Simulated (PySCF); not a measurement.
C$_{2}$H$_{2}$Cl, charge -1, singlet, at the geometry of the source list (in this run its highest filled SCF level lies above zero, so its values depend strongly on the basis, on diffuse functions most of all); PySCF with B3LYP/6-31G.

Input for PySCF:
```python
from pyscf import gto, scf, dft

mol = gto.Mole()
mol.atom = '''
    C    -0.306533   -0.145510    0.000000
    C     0.996690    0.126981    0.000000
    Cl   -0.938088   -1.756506    0.000000
    H    -1.077631    0.615437    0.000000
    H     1.325563    1.159599    0.000000
'''
mol.basis = '6-31g'
mol.charge = -1
mol.spin = 0
mol.verbose = 4
mol.build()

mf = dft.RKS(mol)
mf.xc = 'b3lyp'
mf.kernel()
```

What the program printed (banner, timings and long lists left out):

```
PySCF version 2.14.0

[INPUT] verbose = 4
[INPUT] num. atoms = 5
[INPUT] num. electrons = 32
[INPUT] charge = -1
[INPUT] spin (= nelec alpha-beta = 2S) = 0
[INPUT] symmetry False subgroup None
[INPUT] Mole.unit = angstrom
[INPUT] Symbol           X                Y                Z      unit          X                Y                Z       unit  Magmom
[INPUT]  1 C     -0.306533000000  -0.145510000000   0.000000000000 AA   -0.579263418141  -0.274974048385   0.000000000000 Bohr   0.0
[INPUT]  2 C      0.996690000000   0.126981000000   0.000000000000 AA    1.883471131093   0.239959313023   0.000000000000 Bohr   0.0
[INPUT]  3 Cl    -0.938088000000  -1.756506000000   0.000000000000 AA   -1.772729400741  -3.319315276155   0.000000000000 Bohr   0.0
[INPUT]  4 H     -1.077631000000   0.615437000000   0.000000000000 AA   -2.036427453341   1.163007376924   0.000000000000 Bohr   0.0
[INPUT]  5 H      1.325563000000   1.159599000000   0.000000000000 AA    2.504951030857   2.191324524320   0.000000000000 Bohr   0.0

nuclear repulsion = 80.7994320349049
number of shells = 21
number of NR pGTOs = 98
number of NR cGTOs = 35
basis = 6-31g
ecp = {}

******** <class 'pyscf.dft.rks.RKS'> ********
method = RKS
initial guess = minao
damping factor = 0
level_shift factor = 0
DIIS = <class 'pyscf.scf.diis.CDIIS'>
diis_start_cycle = 1
diis_space = 8
diis_damp = 0
SCF conv_tol = 1e-09
SCF conv_tol_grad = None
SCF max_cycles = 50
direct_scf = True
direct_scf_tol = 1e-13
XC library pyscf.dft.libxc version 7.1.2
    S. Lehtola, C. Steigemann, M. J. T. Oliveira, and M. A. L. Marques,  SoftwareX 7, 1–5 (2018)
XC functionals = b3lyp
    P. J. Stephens, F. J. Devlin, C. F. Chabalowski, and M. J. Frisch,  J. Phys. Chem. 98, 11623 (1994)
radial grids:
    Treutler-Ahlrichs [JCP 102, 346 (1995); DOI:10.1063/1.469408] (M4) radial grids

becke partition: Becke, JCP 88, 2547 (1988); DOI:10.1063/1.454033
pruning grids: <function nwchem_prune>
grids dens level: 3
symmetrized grids: False
atomic radii adjust function: <function treutler_atomic_radii_adjust>
small_rho_cutoff = 0
Set gradient conv threshold to 3.16228e-05
Initial guess from minao.
tot grids = 66736
init E= -537.718112905582
  HOMO = -0.233448778824063  LUMO = -0.0457180519341889  gap/eV = 5.10841
cycle= 1 E= -537.373229551964  delta_E= 0.345  |g|= 0.55  |ddm|= 2.36
  HOMO = 0.225558545925297  LUMO = 0.291365648009071  gap/eV = 1.79070
cycle= 2 E= -537.265514923268  delta_E= 0.108  |g|= 0.792  |ddm|= 2.61
  HOMO = 0.0874971154131408  LUMO = 0.294215606998941  gap/eV = 5.62510
cycle= 3 E= -537.45799863936  delta_E= -0.192  |g|= 0.192  |ddm|= 1.89
  HOMO = 0.080852587273484  LUMO = 0.277165640231468  gap/eV = 5.34195
cycle= 4 E= -537.469026470015  delta_E= -0.011  |g|= 0.0317  |ddm|= 0.28
  HOMO = 0.0838615263596423  LUMO = 0.282032875365077  gap/eV = 5.39252
cycle= 5 E= -537.469255626986  delta_E= -0.000229  |g|= 0.0129  |ddm|= 0.056
  HOMO = 0.0827815601045436  LUMO = 0.281058598246853  gap/eV = 5.39539
cycle= 6 E= -537.469307322996  delta_E= -5.17e-05  |g|= 0.00227  |ddm|= 0.0233
  HOMO = 0.0825659578815083  LUMO = 0.281035009324211  gap/eV = 5.40062
cycle= 7 E= -537.469308936723  delta_E= -1.61e-06  |g|= 0.000355  |ddm|= 0.00503
  HOMO = 0.082525887192475  LUMO = 0.281001262265566  gap/eV = 5.40079
cycle= 8 E= -537.46930897598  delta_E= -3.93e-08  |g|= 2.85e-05  |ddm|= 0.000853
  HOMO = 0.0825258330083323  LUMO = 0.281001800715176  gap/eV = 5.40081
cycle= 9 E= -537.46930897628  delta_E= -3e-10  |g|= 2.2e-06  |ddm|= 8.07e-05
  HOMO = 0.0825258941730824  LUMO = 0.281001622893031  gap/eV = 5.40080
Extra cycle  E= -537.469308976281  delta_E= -6.82e-13  |g|= 2.64e-06  |ddm|= 1.38e-05
converged SCF energy = -537.469308976281
```
